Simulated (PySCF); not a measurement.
Reproducing measurements on C2H6O

**Experimental background.**

From Abu-samha, Wang, Carroll, Saethre, Boerve, Phys. Chem. Chem. Phys. 2026 (oxygen 1s photoelectron spectroscopy of gaseous alcohols), for the gas: O 1s binding energy of O3 538.698 eV; C 1s binding energy of C2 292.298 eV.

The results are set against them at the end.

Compound: C2H6O.
Atom-mapped SMILES: `[CH3:1][CH2:2][OH:3]` (hydrogens: H4, H5, H6 on C1; H7, H8 on C2; H9 on O3)

Cartesian coordinates in Å at the PBE0-D3(BJ)/def2-SVP level; atoms count from 1:
```xyz
9
C2H6O angstrom
C     -0.8904    0.1731    0.1530
C      0.4570   -0.3737   -0.2775
O      1.5181    0.5044   -0.0104
H     -1.7068   -0.5140   -0.1192
H     -1.0814    1.1470   -0.3225
H     -0.9299    0.3161    1.2461
H      0.6234   -1.3686    0.1847
H      0.4629   -0.5365   -1.3674
H      1.5470    0.6523    0.9404
```

Runs made with PySCF (gas phase, on this PBE0-D3(BJ)/def2-SVP geometry; non-relativistic but for the core-level run):

```csv
level,job,basis functions,wall time
"delta-SCF UKS SCAN, pcX-2 on the ionised atom, pcseg-1 elsewhere, spin-free X2C","ΔSCF core ionisation, 3 holes",103,13 s
```

Hardware: x86-64 server, one thread, no GPU, shared host.

Results beside the measurements:

**Core binding energies.** Delta-SCF UKS SCAN, pcX-2 on the ionised atom, pcseg-1 elsewhere, spin-free X2C (PySCF 2.14.0).

```tsv
level and atom	computed (eV)	measured (eV)	computed − measured (eV)
O 1s, O3	538.79	538.698	+0.09
C 1s, C2	292.27	292.298	-0.03
```

Sources, in the order of the opening: Abu-samha, Wang, Carroll, Saethre, Boerve, Phys. Chem. Chem. Phys. 2026 (oxygen 1s photoelectron spectroscopy of gaseous alcohols). Against the first value of each row the mean signed difference is +0.03 eV and the largest in size +0.09 eV. The computed values are vertical, without vibrational structure; measured positions hang on the energy calibration. 

No measured geometry was used, and the causes of the misses weren't examined.
